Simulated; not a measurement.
# PH2+ (triplet): inputs that go wrong at distance P1–H2 = 1.767 Å

2 inputs are run for PH2+ (triplet) as typed; the log has to tell whether the result can be used and what must change.

Program: an electronic-structure code, Gaussian basis. Level of theory: the settings change from run to run. These are calculated values, not measurements.

20 further runs of the same task are left out: 16 that didn't finish, 4 set aside as unsound or not needed.

**1. The geometry**

The geometry derives from a PBE0/def2-TZVP stationary point (not a proven minimum). One bond is set to the value named and the two fragments are kept rigid.

3 atoms, charge 1, spin multiplicity 3.

Atoms are counted from 1 here; the program's logs count them from 0.

Bond lengths: P1–H3 1.416 Å.

As a file:

| atom | x (Å) | y (Å) | z (Å) |
| --- | --- | --- | --- |
| P1 | 0.00000 | -0.04700 | 0.00939 |
| H2 | 0.00000 | 0.80687 | -1.53761 |
| H3 | 0.00000 | 0.63727 | 1.24911 |

**2. Attempt 1**

Contents of in.yaml:

```yaml
crystal:
  periodic: [false, false, false]
  atoms:
    - {symbol: P, position_ang: [0.000000, -0.046995, 0.009388]}
    - {symbol: H, position_ang: [0.000000, 0.806873, -1.537608]}
    - {symbol: H, position_ang: [0.000000, 0.637270, 1.249106]}
basis:
  gaussian: {orbitals: 6-31G}
total_charge: 1
magnetization: {spin_polarized: false, initial_magnetization: 2}
correlation: {method: sc_nevpt2, electrons: all, active_space: {window: {electrons: 8, orbitals: 2}}}
```

On the command line:

```sh
$ dft run in.yaml --threads 1 --pin off --events-out ev --progress --plain --max-ram 2393MiB
```

Output:

```text
Functional definition: HF
  name "HF"
  cite "Fock, Z. Phys. 61, 126 (1930) doi:10.1007/BF01340294"
  parent pbe
  exchange = exact_x
  correlation = 0
204 factors; integrals over basis functions are off by at most 2.7e-4 eV
mean field evaluation 1: about -9290.6779 eV, gradient 6.3e0 eV
mean field evaluation 2: about -9290.6799 eV, gradient 6.3e0 eV
mean field evaluation 4: about -9291.0397 eV, gradient 4.7e-1 eV
mean field evaluation 8: about -9291.0444 eV, gradient 9.0e-7 eV
mean field -9291.04444765 eV, -341.4395857550 hartree, gradient 2.0e-6 eV, S^2 2.000000; 0 other end points of the search recorded, 0 dependent functions left out
reference -9291.04444765 eV, -341.4395857550 hartree; 9, 7 occupied and 8, 10 virtual orbitals, 204 factors
Error: 8 electrons in 2 orbitals form no window around the highest filled level of the reference
```

It took 0.09 s on 1 thread of Arm Neoverse V2, shared host.

Diagnosis: The run stopped with an error. The active window can't be built from these electrons and orbitals. Cure: choose counts that fit the spin, the electrons and the basis.

**3. Attempt 2**

Contents of in.yaml:

```yaml
crystal:
  periodic: [false, false, false]
  atoms:
    - {symbol: P, position_ang: [0.000000, -0.046995, 0.009388]}
    - {symbol: H, position_ang: [0.000000, 0.806873, -1.537608]}
    - {symbol: H, position_ang: [0.000000, 0.637270, 1.249106]}
basis:
  gaussian: {orbitals: def2-SVP, fitting: {mean_field: def2-universal-jkfit}}
total_charge: 1
magnetization: {spin_polarized: false, initial_magnetization: 2}
correlation: {method: fic_mrcisd_q, electrons: outside_noble_gas, active_space: {window: {electrons: 12, orbitals: 14}}}
scf: {lower_state_search: full}
```

The command is unchanged.

Output:

```text
Functional definition: HF
  name "HF"
  cite "Fock, Z. Phys. 61, 126 (1930) doi:10.1007/BF01340294"
  parent pbe
  exchange = exact_x
  correlation = 0
164 factors; integrals over basis functions are off by at most 5.2e-1 eV
mean field evaluation 1: about -9289.0300 eV, gradient 7.0e0 eV
mean field evaluation 2: about -9289.4091 eV, gradient 2.2e0 eV
mean field evaluation 4: about -9289.4792 eV, gradient 2.2e-1 eV
mean field evaluation 8: about -9271.4848 eV, gradient 3.0e1 eV
mean field evaluation 16: about -9289.4740 eV, gradient 4.9e-1 eV
mean field evaluation 32: about -9289.4768 eV, gradient 3.7e-1 eV
mean field -9289.48018910 eV, -341.3821003135 hartree, gradient 5.9e-7 eV, S^2 2.000000; 5 other end points of the search recorded, 0 dependent functions left out
reference -9289.48018910 eV, -341.3821003135 hartree; 9, 7 occupied and 19, 21 virtual orbitals, 164 factors
Error: with the contracted functions of a state the run needs 3.06 GiB of memory, and 2.33 GiB are given
refused for memory
```

Run time: 0.15 s. Hardware: 1 thread of Arm Neoverse V2, shared host.

Diagnosis: The program refused it for memory. The method needs more than --max-ram allows. Cure: a smaller space or basis, or more memory.

**4. Summary**

| attempt | level | ended | cause | time |
| --- | --- | --- | --- | --- |
| 1 | NEVPT2(8,2)/6-31G | stopped by an error | the active window can't be built from these electrons and orbitals | 0.09 s |
| 2 | MRCISD+Q(12,14)/def2-SVP | out of memory | the method needs more than --max-ram allows | 0.15 s |

1 stopped by an error, 1 out of memory.
